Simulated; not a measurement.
According to r²SCAN (plane waves, PAW), SiC in the 4H polytype structure (P6_3mc) relaxes to a = 3.078 Å, c = 10.078 Å. Si on 2b has 4 nearest neighbours from 1.89 Å (tetrahedral); Si on 2a has 4 nearest neighbours from 1.88 Å (tetrahedral); C on 2b has 4 nearest neighbours from 1.88 Å (tetrahedral); C on 2a has 4 nearest neighbours from 1.89 Å (tetrahedral). Its formation energy from the elements is -0.30 eV/atom, with no fitted shifts.

The Kohn–Sham gap is 2.60 eV (indirect). The valence maximum lies at Γ and the conduction minimum at M (3 equivalent valleys). The screened hybrid HSE06 puts the gap at 3.14 eV. Electrons at the band edge weigh 0.28, 0.31, 0.54 mₑ (principal values).

An equation-of-state fit gives a bulk modulus of 228 GPa. The relaxed-ion elastic constants in GPa are C11 = 526, C12 = 110, C13 = 51.2, C33 = 575, C44 = 172. The elastic constants imply a Debye temperature near 1190 K. Perturbation theory gives ε∞ = 6.54 (xx = yy), 6.79 (zz). Letting the ions move raises it to ε0 = 9.75 (xx = yy), 10.4 (zz). Born charges are Si +2.68 to +2.78, C -2.73 e. The phonon dispersion is stable (no imaginary branch). Without the LO–TO term the highest mode at Γ lies at 929 cm⁻¹. Bader charges are Si +2.87 to +2.88, C -2.88 to -2.87 e.

Measured, for comparison: gap (eV) 3.26 [temperature not stated; as given in Daiki Deguchi, Kazunori Sato, Hiori Kino et al., Japanese Journal of Applied Physics (2016), arXiv:1512.06930] against 2.60; HSE06 3.14. The calculation is for a static lattice.

The cell was relaxed with r²SCAN under the symmetry of its start. The references are the lowest solids computed at this level, not always the standard phases.

Potentials: the earlier of the program's two PAW sets. The files were generated under PBE; for other functionals the program regenerates the frozen cores, and for LDA and PBEsol the local potential too.
